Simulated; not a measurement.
# SiH₃+ (triplet): one geometry, many settings at distance Si1–H2 = 1.333 Å

Aim: run SiH₃+ (triplet) at one geometry under a spread of methods and options, and see what each costs and gives.

Computed with an electronic-structure code, Gaussian basis. Level: the settings change from run to run.

15 further runs of the same task are left out: 11 that didn't finish, 4 set aside as unsound or not needed.

### Step 1. What is computed

The geometry derives from a PBE0/def2-TZVP stationary point (not a proven minimum). One bond is set to the value named and the two fragments are kept rigid.

4 atoms, charge 1, spin multiplicity 3.

Atoms are counted from 1 here; the program's logs count them from 0.

Bond lengths: Si1–H2 1.333 Å, Si1–H3 1.694 Å, Si1–H4 1.694 Å. Angles: H2–Si1–H3 105.3°, H2–Si1–H4 105.3°, H3–Si1–H4 30.1°.

As a file:

```xyz
4
H3Si
Si    0.00000    0.06318   -0.08129
H     0.00000   -1.09196   -0.74654
H     0.43932   -0.33423    1.50577
H    -0.43932   -0.33423    1.50577
```

### Step 2. BCCD on ROHF/cc-pVDZ

in.yaml

```yaml
crystal:
  periodic: [false, false, false]
  atoms:
    - {symbol: Si, position_ang: [0.000000, 0.063178, -0.081287]}
    - {symbol: H, position_ang: [0.000000, -1.091955, -0.746536]}
    - {symbol: H, position_ang: [0.439321, -0.334234, 1.505767]}
    - {symbol: H, position_ang: [-0.439321, -0.334234, 1.505767]}
basis:
  gaussian: {orbitals: cc-pVDZ}
total_charge: 1
magnetization: {spin_polarized: false, initial_magnetization: 2}
correlation: {method: bccd, electrons: all}
scf: {omitted_lower_state_checks: [cluster_reference]}
```

The run is started by

```bash
dft run in.yaml --threads 1 --pin off --events-out ev --progress --plain --max-ram 2393MiB
```

Standard output:

```text
Functional definition: HF
  name "HF"
  cite "Fock, Z. Phys. 61, 126 (1930) doi:10.1007/BF01340294"
  parent pbe
  exchange = exact_x
  correlation = 0
these checks for a lower state are left out or cut short: cluster_reference
315 factors; integrals over basis functions are off by at most 1.1e-3 eV
mean field evaluation 1: about -7896.9113 eV, gradient 8.7e0 eV
mean field evaluation 2: about -7896.9141 eV, gradient 8.7e0 eV
mean field evaluation 4: about -7897.7076 eV, gradient 6.0e-1 eV
mean field evaluation 8: about -7897.7145 eV, gradient 8.9e-4 eV
mean field -7897.71451190 eV, -290.2356550490 hartree, gradient 1.7e-6 eV, S^2 2.000000; 0 other end points of the search recorded, 0 dependent functions left out
reference -7897.71451190 eV, -290.2356550490 hartree; 9, 7 occupied and 24, 26 virtual orbitals, 315 factors
second order -2.22565280 eV of doubles, -0.02639966 eV of singles
cycle   1  -2.69660598 eV  change   -4.4e-1 eV  update   5.0e-2
cycle   2  -2.86526426 eV  change   -1.7e-1 eV  update   2.1e-2
cycle   3  -2.87000918 eV  change   -4.7e-3 eV  update   7.7e-3
cycle   4  -2.87021777 eV  change   -2.1e-4 eV  update   2.7e-3
cycle   5  -2.86947676 eV  change    7.4e-4 eV  update   9.4e-4
cycle   6  -2.86947292 eV  change    3.8e-6 eV  update   2.9e-4
cycle   7  -2.86959047 eV  change   -1.2e-4 eV  update   1.0e-4
cycle   8  -2.86956288 eV  change    2.8e-5 eV  update   4.4e-5
cycle   9  -2.86955005 eV  change    1.3e-5 eV  update   1.7e-5
Total energy: -7900.58406194 eV, -290.3411090682 hartree
Checks for a lower state left out: cluster_reference
```

Wall time 0.57 s (1 thread of AMD EPYC 7R43, shared host).

From the report: correlation -2.8696 eV; largest double amplitude 0.04.

### Step 3. CCSD(T)/cc-pVDZ

Edit in.yaml of step 2 so:

```diff
@@ -11,3 +11,4 @@
 magnetization: {spin_polarized: false, initial_magnetization: 2}
-correlation: {method: bccd, electrons: all}
-scf: {omitted_lower_state_checks: [cluster_reference]}
+hamiltonian: {xc: {name: PBE0}}
+correlation: {method: ccsd_t, electrons: valence, diis_vectors: 2}
+output: {forces: true}
```

Same command.

Standard output, cut to the lines that bear on the results:

```text
Functional definition: PBE0
  name "PBE0"
  cite "Adamo & Barone, J. Chem. Phys. 110, 6158 (1999) doi:10.1063/1.478522"
  cite "Perdew, Burke & Ernzerhof, Phys. Rev. Lett. 77, 3865 (1996) doi:10.1103/PhysRevLett.77.3865"
  parent pbe
[...]
315 factors; integrals over basis functions are off by at most 1.1e-3 eV
[...]
mean field -7909.85679480 eV, -290.6818757153 hartree, gradient 2.7e-6 eV, S^2 2.000000; 0 other end points of the search recorded, 0 dependent functions left out
5 core orbitals not correlated: weight in the atoms' cores, before any rotation towards them, 1.000 or more for the frozen orbitals, at most 0.000 for the correlated occupied ones
reference -7897.53506882 eV, -290.2290606376 hartree; 4, 2 occupied and 24, 26 virtual orbitals, 315 factors
second order -2.16910058 eV of doubles, -0.11836633 eV of singles
cycle   1  -2.70759882 eV  change   -4.2e-1 eV  update   4.4e-2
[...]
cycle  12  -2.85206360 eV  change    4.2e-7 eV  update   1.6e-6
perturbative correction -0.05480835 eV, -0.0020141699 hartree
[...]
Total energy: -7900.44194078 eV, -290.3358862117 hartree
Atom 0 at     0.000000     0.063178    -0.081287 Å, force    -0.000000     3.551241     1.702338 eV/Å
Atom 1 at     0.000000    -1.091955    -0.746536 Å, force    -0.000000    -3.480130    -2.013624 eV/Å
Atom 2 at     0.439321    -0.334234     1.505767 Å, force    -0.150491    -0.035556     0.155643 eV/Å
Atom 3 at    -0.439321    -0.334234     1.505767 Å, force     0.150491    -0.035556     0.155643 eV/Å
Dipole moment:     0.000000    -0.032739     0.270329 e Å
```

It took 1.4 s on 1 thread of AMD EPYC 7R43, shared host.

From the report: correlation -2.9069 eV; T1 0.018; largest double amplitude 0.04. The orbitals are Kohn-Sham ones, so correlation energy and T1 don't compare with those on Hartree-Fock orbitals.

### Step 4. MRCISD+Q(relaxed)(4,7)/6-31G

Edit in.yaml of step 3 so:

```diff
@@ -8,7 +8,6 @@
 basis:
-  gaussian: {orbitals: cc-pVDZ}
+  gaussian: {orbitals: 6-31G}
 total_charge: 1
 magnetization: {spin_polarized: false, initial_magnetization: 2}
-hamiltonian: {xc: {name: PBE0}}
-correlation: {method: ccsd_t, electrons: valence, diis_vectors: 2}
-output: {forces: true}
+correlation: {method: fic_mrcisd_q_relaxed, electrons: valence, active_space: {window: {electrons: 4, orbitals: 7}}}
+scf: {lower_state_search: off}
```

Same command.

Standard output, cut to the lines that bear on the results:

```text
Functional definition: HF
  name "HF"
  cite "Fock, Z. Phys. 61, 126 (1930) doi:10.1007/BF01340294"
  parent pbe
[...]
236 factors; integrals over basis functions are off by at most 8.3e-4 eV
[...]
mean field -7896.04320622 eV, -290.1742356984 hartree, gradient 2.2e-6 eV, S^2 2.000000; 0 other end points of the search recorded, 0 dependent functions left out
reference -7896.04320622 eV, -290.1742356984 hartree; 9, 7 occupied and 10, 12 virtual orbitals, 236 factors
state -7896.69277274 eV, -290.1981068276 hartree
contracted CI cycle   1: correlation 0.00000000 eV, 0.0000000000 hartree, residual 6.66e0 eV
contracted CI cycle   2: correlation -0.91047821 eV, -0.0334594569 hartree, residual 1.30e0 eV
contracted CI cycle   3: correlation -0.95302487 eV, -0.0350230180 hartree, residual 4.21e-1 eV
contracted CI cycle   4: correlation -0.95645221 eV, -0.0351489703 hartree, residual 1.26e-1 eV
contracted CI cycle   5: correlation -0.95678295 eV, -0.0351611248 hartree, residual 3.80e-2 eV
contracted CI cycle   6: correlation -0.95681839 eV, -0.0351624271 hartree, residual 1.56e-2 eV
contracted CI cycle   7: correlation -0.95682479 eV, -0.0351626625 hartree, residual 7.54e-3 eV
contracted CI cycle   8: correlation -0.95682611 eV, -0.0351627111 hartree, residual 3.19e-3 eV
contracted CI cycle   9: correlation -0.95682634 eV, -0.0351627194 hartree, residual 1.12e-3 eV
state -7896.69277274 eV, -290.1981068276 hartree; corrected -7897.67358935 eV, -290.2341511730 hartree
Total energy: -7897.67358935 eV, -290.2341511730 hartree
Checks for a lower state left out: stability, starts, cluster_reference, orbital_swaps, neighbouring_geometries, increment
```

Run time: 0.84 s. Hardware: 1 thread of AMD EPYC 7R43, shared host.

From the report: 220 determinants; active occupations 1.97, 1.00, 1.00, 0.02, 0.01, 0.00, 0.00.

### Step 5. CCSD on UHF/cc-pVDZ

in.yaml

```yaml
crystal:
  periodic: [false, false, false]
  atoms:
    - {symbol: Si, position_ang: [0.000000, 0.063178, -0.081287]}
    - {symbol: H, position_ang: [0.000000, -1.091955, -0.746536]}
    - {symbol: H, position_ang: [0.439321, -0.334234, 1.505767]}
    - {symbol: H, position_ang: [-0.439321, -0.334234, 1.505767]}
basis:
  gaussian: {orbitals: cc-pVDZ}
total_charge: 1
magnetization: {spin_polarized: true, initial_magnetization: 2}
correlation: {method: ccsd, electrons: outside_noble_gas}
```

The command is unchanged.

Standard output, cut to the lines that bear on the results:

```text
Functional definition: HF
  name "HF"
  cite "Fock, Z. Phys. 61, 126 (1930) doi:10.1007/BF01340294"
  parent pbe
[...]
315 factors; integrals over basis functions are off by at most 1.1e-3 eV
[...]
mean field -7897.75456030 eV, -290.2371268006 hartree, gradient 1.6e-6 eV, S^2 2.003972; 0 other end points of the search recorded, 0 dependent functions left out
5 core orbitals not correlated: weight in the atoms' cores, before any rotation towards them, 1.000 or more for the frozen orbitals, at most 0.000 for the correlated occupied ones
reference -7897.75456030 eV, -290.2371268006 hartree; 4, 2 occupied and 24, 26 virtual orbitals, 315 factors
second order -2.05002280 eV of doubles, -0.00000000 eV of singles
cycle   1  -2.48899909 eV  change   -4.4e-1 eV  update   5.0e-2
[...]
cycle  10  -2.67192127 eV  change   -5.6e-6 eV  update   3.4e-6
Total energy: -7900.42648157 eV, -290.3353180964 hartree
```

Run time: 0.3 s. Hardware: 1 thread of AMD EPYC 7R43, shared host.

From the report: ⟨S²⟩ of the determinant 2.004 (pure triplet: 2.00); correlation -2.6719 eV; T1 0.015; largest double amplitude 0.04.

### Step 6. MP2 on ROHF/cc-pVDZ

Edit in.yaml of step 5 so:

```diff
@@ -10,3 +10,4 @@
 total_charge: 1
-magnetization: {spin_polarized: true, initial_magnetization: 2}
-correlation: {method: ccsd, electrons: outside_noble_gas}
+magnetization: {spin_polarized: false, initial_magnetization: 2}
+correlation: {method: mp2, electrons: outside_noble_gas}
+scf: {lower_state_search: light}
```

The command is unchanged.

Standard output:

```text
Functional definition: HF
  name "HF"
  cite "Fock, Z. Phys. 61, 126 (1930) doi:10.1007/BF01340294"
  parent pbe
  exchange = exact_x
  correlation = 0
315 factors; integrals over basis functions are off by at most 1.1e-3 eV
mean field evaluation 1: about -7896.9113 eV, gradient 8.7e0 eV
mean field evaluation 2: about -7896.9141 eV, gradient 8.7e0 eV
mean field evaluation 4: about -7897.7076 eV, gradient 6.0e-1 eV
mean field evaluation 8: about -7897.7145 eV, gradient 8.9e-4 eV
mean field -7897.71451190 eV, -290.2356550490 hartree, gradient 1.7e-6 eV, S^2 2.000000; 0 other end points of the search recorded, 0 dependent functions left out
mean field evaluation 16: about -7897.7511 eV, gradient 3.3e-1 eV
5 core orbitals not correlated: weight in the atoms' cores, before any rotation towards them, 1.000 or more for the frozen orbitals, at most 0.000 for the correlated occupied ones
reference -7897.71451190 eV, -290.2356550490 hartree; 4, 2 occupied and 24, 26 virtual orbitals, 315 factors
second order -2.06064518 eV of doubles, -0.02586326 eV of singles
Total energy: -7899.80102034 eV, -290.3123328199 hartree
```

It took 0.18 s on 1 thread of AMD EPYC 7R43, shared host.

### Step 7. CISDT/cc-pVDZ

Edit in.yaml of step 6 so:

```diff
@@ -8,6 +8,6 @@
 basis:
-  gaussian: {orbitals: cc-pVDZ}
+  gaussian: {orbitals: cc-pVDZ, point_charges: [{charge: -0.50, position_ang: [4.662, 0.632, 0.768]}]}
 total_charge: 1
 magnetization: {spin_polarized: false, initial_magnetization: 2}
-correlation: {method: mp2, electrons: outside_noble_gas}
-scf: {lower_state_search: light}
+hamiltonian: {pseudopotentials: {relativity: scalar}}
+correlation: {active_space: {ras: {orbitals: [2, 2, 24], electrons: 6, max_holes: 3, max_particles: 3}, fixed_orbitals: true}}
```

Same command.

Standard output:

```text
Functional definition: HF
  name "HF"
  cite "Fock, Z. Phys. 61, 126 (1930) doi:10.1007/BF01340294"
  parent pbe
  exchange = exact_x
  correlation = 0
315 factors; integrals over basis functions are off by at most 1.1e-3 eV
mean field evaluation 1: about -7913.1591 eV, gradient 8.7e0 eV
mean field evaluation 2: about -7913.1619 eV, gradient 8.7e0 eV
mean field evaluation 4: about -7913.9585 eV, gradient 6.1e-1 eV
mean field evaluation 8: about -7913.9659 eV, gradient 9.2e-4 eV
mean field -7913.96586237 eV, -290.8328811635 hartree, gradient 2.2e-6 eV, S^2 2.000000; 0 other end points of the search recorded, 0 dependent functions left out
reference -7913.96586237 eV, -290.8328811635 hartree; 9, 7 occupied and 24, 26 virtual orbitals, 315 factors
state -7916.68994357 eV, -290.9329893011 hartree
Total energy: -7916.68994357 eV, -290.9329893011 hartree
Relativity: scalar
```

Wall time 0.87 s (1 thread of AMD EPYC 7R43, shared host).

From the report: 337,808 determinants.

### Step 8. CASSCF(4,3)/cc-pVDZ

in.yaml

```yaml
crystal:
  periodic: [false, false, false]
  atoms:
    - {symbol: Si, position_ang: [0.000000, 0.063178, -0.081287]}
    - {symbol: H, position_ang: [0.000000, -1.091955, -0.746536]}
    - {symbol: H, position_ang: [0.439321, -0.334234, 1.505767]}
    - {symbol: H, position_ang: [-0.439321, -0.334234, 1.505767]}
basis:
  gaussian: {orbitals: cc-pVDZ}
total_charge: 1
magnetization: {spin_polarized: false, initial_magnetization: 2}
correlation: {active_space: {window: {electrons: 4, orbitals: 3}}}
```

Same command.

Standard output:

```text
Functional definition: HF
  name "HF"
  cite "Fock, Z. Phys. 61, 126 (1930) doi:10.1007/BF01340294"
  parent pbe
  exchange = exact_x
  correlation = 0
315 factors; integrals over basis functions are off by at most 1.1e-3 eV
mean field evaluation 1: about -7896.9113 eV, gradient 8.7e0 eV
mean field evaluation 2: about -7896.9141 eV, gradient 8.7e0 eV
mean field evaluation 4: about -7897.7076 eV, gradient 6.0e-1 eV
mean field evaluation 8: about -7897.7145 eV, gradient 8.9e-4 eV
mean field -7897.71451190 eV, -290.2356550490 hartree, gradient 1.7e-6 eV, S^2 2.000000; 0 other end points of the search recorded, 0 dependent functions left out
reference -7897.71451190 eV, -290.2356550490 hartree; 9, 7 occupied and 24, 26 virtual orbitals, 315 factors
state -7897.71451190 eV, -290.2356550490 hartree
Total energy: -7897.71451190 eV, -290.2356550490 hartree
```

Run time: 0.21 s. Hardware: 1 thread of AMD EPYC 7R43, shared host.

From the report: 9 determinants; active occupations 2.00, 1.00, 1.00. With so small a space the active step adds no correlation: the energy is the mean field's.

### Step 9. CCSDT(Q)/B/cc-pVDZ

Edit in.yaml of step 8 so:

```diff
@@ -10,3 +10,5 @@
 total_charge: 1
-magnetization: {spin_polarized: false, initial_magnetization: 2}
-correlation: {active_space: {window: {electrons: 4, orbitals: 3}}}
+magnetization: {spin_polarized: true, initial_magnetization: 2}
+hamiltonian: {xc: {name: PBE}}
+correlation: {method: ccsdt_q_b, electrons: outside_noble_gas}
+scf: {lower_state_search: light}
```

Launched as before.

Standard output, cut to the lines that bear on the results:

```text
Functional definition: PBE
  name "PBE"
  cite "Perdew, Burke & Ernzerhof, Phys. Rev. Lett. 77, 3865 (1996) doi:10.1103/PhysRevLett.77.3865"
  parent pbe
[...]
626 factors; integrals over basis functions are off by at most 1.9e-7 eV
[...]
mean field -7909.02192171 eV, -290.6511946951 hartree, gradient 3.3e-6 eV, S^2 2.001586; 0 other end points of the search recorded, 0 dependent functions left out
5 core orbitals not correlated: weight in the atoms' cores, before any rotation towards them, 1.000 or more for the frozen orbitals, at most 0.000 for the correlated occupied ones
reference -7897.45246641 eV, -290.2260250551 hartree; 4, 2 occupied and 24, 26 virtual orbitals, 626 factors
second order -2.19400118 eV of doubles, -0.14666100 eV of singles
cycle   1  -2.75659170 eV  change   -4.2e-1 eV  update   4.9e-2
[...]
cycle  13  -2.97187658 eV  change    4.1e-7 eV  update   3.4e-7
perturbative correction -0.00112456 eV, -0.0000413268 hartree
Total energy: -7900.42546755 eV, -290.3352808317 hartree
```

It took 2.7 s on 1 thread of AMD EPYC 7R43, shared host.

From the report: ⟨S²⟩ of the determinant 2.002 (pure triplet: 2.00); correlation -2.9730 eV; T1 0.023; largest double amplitude 0.04. The orbitals are Kohn-Sham ones, so correlation energy and T1 don't compare with those on Hartree-Fock orbitals.

### Step 10. MRCISD+Q(4,5)/def2-mTZVP

in.yaml

```yaml
crystal:
  periodic: [false, false, false]
  atoms:
    - {symbol: Si, position_ang: [0.000000, 0.063178, -0.081287]}
    - {symbol: H, position_ang: [0.000000, -1.091955, -0.746536]}
    - {symbol: H, position_ang: [0.439321, -0.334234, 1.505767]}
    - {symbol: H, position_ang: [-0.439321, -0.334234, 1.505767]}
basis:
  gaussian: {orbitals: def2-mTZVP}
total_charge: 1
magnetization: {spin_polarized: false, initial_magnetization: 2}
correlation: {method: fic_mrcisd_q, electrons: outside_noble_gas, active_space: {window: {electrons: 4, orbitals: 5}}}
```

The command is unchanged.

Standard output, cut to the lines that bear on the results:

```text
Functional definition: HF
  name "HF"
  cite "Fock, Z. Phys. 61, 126 (1930) doi:10.1007/BF01340294"
  parent pbe
[...]
292 factors; integrals over basis functions are off by at most 9.8e-4 eV
[...]
mean field -7897.45893436 eV, -290.2262627478 hartree, gradient 1.8e-6 eV, S^2 2.000000; 0 other end points of the search recorded, 0 dependent functions left out
reference -7897.45893436 eV, -290.2262627478 hartree; 9, 7 occupied and 22, 24 virtual orbitals, 292 factors
state -7898.20552884 eV, -290.2536995887 hartree
contracted CI cycle   1: correlation 0.00000000 eV, 0.0000000000 hartree, residual 8.78e0 eV
contracted CI cycle   2: correlation -1.31248122 eV, -0.0482327953 hartree, residual 1.95e0 eV
contracted CI cycle   3: correlation -1.38914320 eV, -0.0510500712 hartree, residual 6.34e-1 eV
contracted CI cycle   4: correlation -1.39755051 eV, -0.0513590339 hartree, residual 2.33e-1 eV
contracted CI cycle   5: correlation -1.39864683 eV, -0.0513993230 hartree, residual 9.60e-2 eV
contracted CI cycle   6: correlation -1.39882311 eV, -0.0514058012 hartree, residual 3.93e-2 eV
contracted CI cycle   7: correlation -1.39884828 eV, -0.0514067260 hartree, residual 1.33e-2 eV
contracted CI cycle   8: correlation -1.39885113 eV, -0.0514068308 hartree, residual 4.40e-3 eV
contracted CI cycle   9: correlation -1.39885142 eV, -0.0514068415 hartree, residual 1.43e-3 eV
contracted CI cycle  10: correlation -1.39885145 eV, -0.0514068426 hartree, residual 4.83e-4 eV
state -7898.20552884 eV, -290.2536995887 hartree; corrected -7899.65485828 eV, -290.3069614632 hartree
Total energy: -7899.65485828 eV, -290.3069614632 hartree
```

It took 0.57 s on 1 thread of AMD EPYC 7R43, shared host.

From the report: 48 determinants; active occupations 1.97, 1.00, 1.00, 0.02, 0.01.

### Step 11. The runs in one table

Where basis and cores are those of an earlier FCI/cc-pVDZ run (-7900.4934 eV), and the state is the same kind, the miss against it is given.

| level | correlated | functions | energy (eV) | from FCI (meV) | time |
| --- | --- | --- | --- | --- | --- |
| BCCD on ROHF/cc-pVDZ | all | 33 | -7900.5841 |  | 0.57 s |
| CCSD(T)/cc-pVDZ (on PBE0 orbitals) | valence | 33 | -7900.4419 | 51.5 | 1.4 s |
| MRCISD+Q(relaxed)(4,7)/6-31G | valence | 19 | -7897.6736 |  | 0.84 s |
| CCSD on UHF/cc-pVDZ | outside noble gas | 33 | -7900.4265 | 66.9 | 0.3 s |
| MP2 on ROHF/cc-pVDZ | outside noble gas | 33 | -7899.8010 | 692.4 | 0.18 s |
| CISDT/cc-pVDZ (beside a point charge, relativity set) | outside noble gas | 33 | -7916.6899 |  | 0.87 s |
| CASSCF(4,3)/cc-pVDZ |  | 33 | -7897.7145 | 2778.9 | 0.21 s |
| CCSDT(Q)/B/cc-pVDZ (on PBE orbitals) | outside noble gas | 33 | -7900.4255 | 67.9 | 2.7 s |
| MRCISD+Q(4,5)/def2-mTZVP | outside noble gas | 31 | -7899.6549 |  | 0.57 s |

### Step 12. Summary of results

| quantity | value |
| --- | --- |
| runs | 9 |
| quickest | MP2 on ROHF/cc-pVDZ, 0.18 s |
| slowest | CCSDT(Q)/B/cc-pVDZ (on PBE orbitals), 2.7 s |

In words: Total energies in different bases, with other cores or another treatment of relativity can't be set against each other. CCSDT(Q)/B/cc-pVDZ (on PBE orbitals) took 15 times as long as MP2 on ROHF/cc-pVDZ; the jobs differ in more than the method. Among the correlated runs with a miss given, it spans +51 to +692 meV. Hartree-Fock, CASSCF and CASCI lack dynamic correlation by design. Cores frozen from Kohn-Sham orbitals shift the total energy.
